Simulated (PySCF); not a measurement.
CH4O, charge -1, doublet, at the geometry of the source list (a state made from the parent by changing its charge; the spin is typed, not shown lowest) (in this run its highest filled SCF level lies above zero, so its values depend strongly on the basis, on diffuse functions most of all); WB97M-V/def2-SVP (PySCF).

The PySCF input:
```python
from pyscf import gto, scf, dft

mol = gto.Mole()
mol.atom = '''
    C    -0.362900    0.007400    0.017200
    O     0.906800   -0.437700   -0.394800
    H    -0.496800   -0.095100    1.099400
    H    -1.089800   -0.623700   -0.490200
    H    -0.538300    1.050700   -0.266200
    H     1.581000    0.098500    0.034600
'''
mol.basis = 'def2-svp'
mol.charge = -1
mol.spin = 1
mol.verbose = 4
mol.build()

mf = dft.UKS(mol)
mf.xc = 'wb97m_v'
mf.kernel()
```

It wrote (shortened):

```
PySCF version 2.14.0

[INPUT] verbose = 4
[INPUT] num. atoms = 6
[INPUT] num. electrons = 19
[INPUT] charge = -1
[INPUT] spin (= nelec alpha-beta = 2S) = 1
[INPUT] symmetry False subgroup None
[INPUT] Mole.unit = angstrom
[INPUT] Symbol           X                Y                Z      unit          X                Y                Z       unit  Magmom
[INPUT]  1 C     -0.362900000000   0.007400000000   0.017200000000 AA   -0.685781610605   0.013983973322   0.032503289343 Bohr   0.0
[INPUT]  2 O      0.906800000000  -0.437700000000  -0.394800000000 AA    1.713603649756  -0.827133124722  -0.746063873978 Bohr   0.0
[INPUT]  3 H     -0.496800000000  -0.095100000000   1.099400000000 AA   -0.938815938684  -0.179712954446   2.077564901347 Bohr   0.0
[INPUT]  4 H     -1.089800000000  -0.623700000000  -0.490200000000 AA   -2.059423530551  -1.178622183891  -0.926343746262 Bohr   0.0
[INPUT]  5 H     -0.538300000000   1.050700000000  -0.266200000000 AA   -1.017239572853   1.985535239081  -0.503045094359 Bohr   0.0
[INPUT]  6 H      1.581000000000   0.098500000000   0.034600000000 AA    2.987657002937   0.186138023270   0.065384523910 Bohr   0.0

nuclear repulsion = 40.5111353451737
number of shells = 24
number of NR pGTOs = 76
number of NR cGTOs = 48
basis = def2-svp
ecp = {}

******** <class 'pyscf.dft.uks.UKS'> ********
method = UKS
initial guess = minao
damping factor = 0
level_shift factor = 0
DIIS = <class 'pyscf.scf.diis.CDIIS'>
diis_start_cycle = 1
diis_space = 8
diis_damp = 0
SCF conv_tol = 1e-09
SCF conv_tol_grad = None
SCF max_cycles = 50
direct_scf = True
direct_scf_tol = 1e-13
number electrons alpha = 10  beta = 9
XC library pyscf.dft.libxc version 7.1.2
    S. Lehtola, C. Steigemann, M. J. T. Oliveira, and M. A. L. Marques,  SoftwareX 7, 1–5 (2018)
XC functionals = wb97m_v
    N. Mardirossian and M. Head-Gordon,  J. Chem. Phys. 144, 214110 (2016)
radial grids:
    Treutler-Ahlrichs [JCP 102, 346 (1995); DOI:10.1063/1.469408] (M4) radial grids

becke partition: Becke, JCP 88, 2547 (1988); DOI:10.1063/1.454033
pruning grids: <function nwchem_prune>
grids dens level: 3
symmetrized grids: False
atomic radii adjust function: <function treutler_atomic_radii_adjust>
** Following is NLC and NLC Grids **
NLC functional = wb97m_v
radial grids:
    Treutler-Ahlrichs [JCP 102, 346 (1995); DOI:10.1063/1.469408] (M4) radial grids

becke partition: Becke, JCP 88, 2547 (1988); DOI:10.1063/1.454033
pruning grids: <function nwchem_prune>
grids dens level: 3
symmetrized grids: False
atomic radii adjust function: <function treutler_atomic_radii_adjust>
small_rho_cutoff = 0
Set gradient conv threshold to 3.16228e-05
tot grids = 67432
tot grids = 67432
init E= -115.592819722987

cycle= 1 E= -115.324045006069  delta_E= 0.269  |g|= 0.478  |ddm|= 3.57
cycle= 2 E= -115.32163827202  delta_E= 0.00241  |g|= 0.533  |ddm|= 3.16
cycle= 3 E= -115.423872399474  delta_E= -0.102  |g|= 0.0261  |ddm|= 0.907
cycle= 4 E= -115.424998617086  delta_E= -0.00113  |g|= 0.0166  |ddm|= 0.483
cycle= 5 E= -115.425447576998  delta_E= -0.000449  |g|= 0.00773  |ddm|= 0.306
cycle= 6 E= -115.425786930566  delta_E= -0.000339  |g|= 0.00499  |ddm|= 0.393
cycle= 7 E= -115.426043202751  delta_E= -0.000256  |g|= 0.00246  |ddm|= 0.565
cycle= 8 E= -115.426096224715  delta_E= -5.3e-05  |g|= 0.000914  |ddm|= 0.317
cycle= 9 E= -115.426101886021  delta_E= -5.66e-06  |g|= 0.000271  |ddm|= 0.098
cycle= 10 E= -115.426102276916  delta_E= -3.91e-07  |g|= 6.99e-05  |ddm|= 0.0241
cycle= 11 E= -115.426102306347  delta_E= -2.94e-08  |g|= 3.4e-05  |ddm|= 0.0035
cycle= 12 E= -115.42610231459  delta_E= -8.24e-09  |g|= 1.57e-05  |ddm|= 0.0024
cycle= 13 E= -115.426102316679  delta_E= -2.09e-09  |g|= 6.4e-06  |ddm|= 0.00122
cycle= 14 E= -115.426102316887  delta_E= -2.08e-10  |g|= 2.36e-06  |ddm|= 0.00059
Extra cycle  E= -115.426102316891  delta_E= -4.49e-12  |g|= 2.16e-06  |ddm|= 2.82e-05
converged SCF energy = -115.426102316891  <S^2> = 0.75070621  2S+1 = 2.0007061
```
